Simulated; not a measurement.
With PBE (plane waves, PAW), Cu3Pt in the Cu3Au type structure (Pm-3m) relaxes to a = 3.728 Å. Pt has 12 nearest neighbours from 2.64 Å (cuboctahedral); Cu has 12 nearest neighbours from 2.64 Å (cuboctahedral). Its formation energy from the elements is -0.14 eV/atom, with no fitted shifts.

Electronic character: metallic (no gap).

The bulk modulus is 1680 kbar.

Measured, for comparison: ΔH_f (eV/atom) -0.11 [room temperature; 298 K; as given in Amanda Wang, Ryan Kingsbury, Matthew McDermott et al., Scientific Reports (2021), doi:10.1038/s41598-021-94550-5] against -0.14. The calculation is for a static lattice.

The workflow started from an entry of the Crystallography Open Database (COD). Its standing as an ambient phase is unchecked. The cell was relaxed with PBE under the symmetry of its start; whether a distortion lowers the energy is not shown. The run is not spin-polarised. The references are the lowest solids computed at this level, not always the standard phases. Scalar-relativistic: spin–orbit coupling is off unless named, which matters more the heavier the elements.

Potentials: the later of the program's two PAW sets.
